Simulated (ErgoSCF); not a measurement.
# H2O (water): HF/def2-SVP

We compute the energy of H2O (water). 

Program for the calculation: ErgoSCF 3.8.

5 further runs of the same task are left out: 3 that didn't finish, 2 set aside as unsound or not needed.

## (1) The system as given

The species is H2O (3 atoms), meant as a singlet with charge 0. SMILES: `O`. The shape is that of a PBE0-D4/def2-TZVP optimisation.

Bond lengths: O1–H2 0.960 Å, O1–H3 0.960 Å. Angles: H2–O1–H3 105.1°.

## (2) A single-point energy at HF/def2-SVP

ergo.in

```
set_nthreads("env")
molecule_inline Angstrom
O     -0.302700     0.200200    -0.140600
H      0.466500     0.548400     0.315300
H     -0.163800    -0.748600    -0.174700
EOF
scf.output_mulliken_pop = 1
scf.max_number_of_iterations = 120
scf.use_diagonalization = 1
basis = "def2-SVP"
tmpdir = "."
charge = 0
run "HF"
```

The basis set def2-SVP is read from a file made from the Basis Set Exchange's data (not shown).

On the command line:

```bash
$ ergo ergo.in
```

What values should one expect? Wanted: total energy; dipole moment.

**Answer.** As computed:

Level: HF/def2-SVP.

| quantity | value |
| --- | --- |
| total energy | -75.96088 Eh |
| dipole moment | 2.13 D |

**Reading.** The measured dipole moment is 1.85 D (NIST CCCBDB); the computed value is 0.28 D (15 %) too high.

**Sources of the measured values.**

NIST CCCBDB quotes, for the gas: dipole moment 1.85 D.

Cost: the ErgoSCF run behind this (3 atoms in its input) needed 1.2 s of wall time on one thread of Arm Neoverse N1. The host was shared with other jobs, which can slow a run.
